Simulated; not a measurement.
In DFT-PBEsol with PAW potentials, Li in the bcc (W type) structure (Im-3m) relaxes to a = 3.434 Å.

Electronic character: metallic (no gap).

An equation-of-state fit gives a bulk modulus of 13.7 GPa. The relaxed-ion elastic constants in GPa are C11 = 14.6, C12 = 13.2, C44 = 11.2.

Measured, for comparison: a (Å) 3.449 [static lattice; 0 K; as given in Gábor I. Csonka, John P. Perdew, Adrienn Ruzsinszky et al., Physical Review B (2009), arXiv:0903.4037] against 3.434; B₀ (GPa) 13.8 [static lattice; 0 K; as given in H. Levämäki, M. P. J. Punkkinen, K. Kokko et al., Physical Review B (2014), arXiv:1402.3671] against 13.7; C11 (GPa) 14.7 [temperature not stated; as given in arXiv:1601.06701] against 14.6. The calculation is for a static lattice.

The PBEsol relaxation kept the symmetry of its start. As this level gives no gap, shear constants depend on the k-mesh and smearing (Fermi–Dirac, 0.1 eV here).

Potentials: the later of the program's two PAW sets.
